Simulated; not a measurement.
Cu$_{3}$Au (Cu3Au type, Pm-3m), plane-wave PAW PBE, all energies at zero smearing, with the estimated change up to a 700 eV cutoff added, with one set of potentials and settings (totals compare only within such a set). Cell of 4 atoms (3 Cu, 1 Au): -33025.027 eV.

| element | reference phase | E (eV/atom) |
|---|---|---|
| Cu | Fm-3m, 1 atoms in the cell | -6625.1757 |
| Au | Fm-3m, 1 atoms in the cell | -13149.3277 |

Formation energy per atom, worked out: (-33025.027 − 3×(-6625.1757) − 1×(-13149.3277))/4 = -0.043 eV/atom (-4 kJ per mol of atoms), at 0 K, without zero-point energy or fitted corrections.

Measured, for comparison: ΔH_f (eV/atom) -0.07 [room temperature; 320 K; as given in Niraj K. Nepal, Santosh Adhikari, Jefferson E. Bates et al., Physical review. B. (2019), arXiv:1905.09348] against -0.04. The calculation is for a static lattice.

Symmetry was held in the PBE relaxation; of distortions, only those at the zone centre were tested. No spin polarisation was allowed. The references are the lowest solids computed at this level, not always the standard phases. Scalar-relativistic: spin–orbit coupling is off unless named, which matters more the heavier the elements.

Potentials: the later of the program's two PAW sets.
